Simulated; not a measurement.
Results of PBE+SOC (PAW) for rock-salt CsF.

Numerical settings: plane-wave cutoff 520 eV, 10×10×10 k mesh, Fermi–Dirac smearing 0.01 eV, PAW data made under PBE.

Properties against volume:

| V (Å³/atom) | P (GPa) | direct gap at Γ (eV) | smallest gap on the k mesh (eV) |
|---|---|---|---|
| 26.892 | 1.51 | 5.827 | 5.481 |
| 27.464 | 0.95 | 5.723 | 5.407 |
| 28.037 | 0.45 | 5.622 | 5.335 |
| 28.609 | 0.00 | 5.526 | 5.265 |
| 29.181 | -0.39 | 5.434 | 5.197 |
| 29.753 | -0.74 | 5.345 | 5.132 |
| 30.325 | -1.04 | 5.260 | 5.068 |

The fundamental gap (5.26 eV at the equilibrium volume, with added k points) lies elsewhere than Γ–Γ.

Measured, for comparison: band gap 9.9 eV (temperature not stated, no zero-point or thermal correction, sources range from 9.90 to 10.00; as tabulated in Aguado et al. (1998), arXiv:cond-mat/9809176).

The program is a quantum-chemistry and plane-wave code.
